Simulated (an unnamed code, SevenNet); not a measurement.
**hcp Zn, vacancy formation energy**

Reference value: 0.54 eV (measured, not corrected to a static lattice, monovacancy; as tabulated in Garrity and Choudhary (2023), arXiv:2112.11585).

| level (code) | value (eV) |
|---|---|
| SevenNet-l3i5 | 0.37 |
| LDA (unnamed code) | 0.36 |
| PBE (unnamed code) | … |
| PBEsol (unnamed code) | 0.34 |
| r²SCAN (unnamed code) | 0.40 |

**Question.** Complete the blanks.

**Answer.** 
- PBE (unnamed code), value (eV): 0.43

Differences against the reference: SevenNet-l3i5 -0.17 eV, LDA -0.18 eV, PBE -0.11 eV, PBEsol -0.20 eV, r²SCAN -0.14 eV.

Any of these levels can be the nearest once the reference is moved by up to 0.20 eV (a margin picked here for doubts on the reference and the settings, and for temperature and zero-point motion) and values within 0.033 eV count as equal.

Sites in the supercell: SevenNet-l3i5 100, LDA 36, PBE 36, PBEsol 36, r²SCAN 36. Each level is taken at its own relaxed cell. The unnamed code's density-functional and Hartree–Fock values are scalar-relativistic unless marked +SOC, with PAW data made under PBE.

Machine-learned potentials (SevenNet-l3i5) are trained on DFT data: a solid inside that data is no test of them.

Differences are worked out from the printed values.
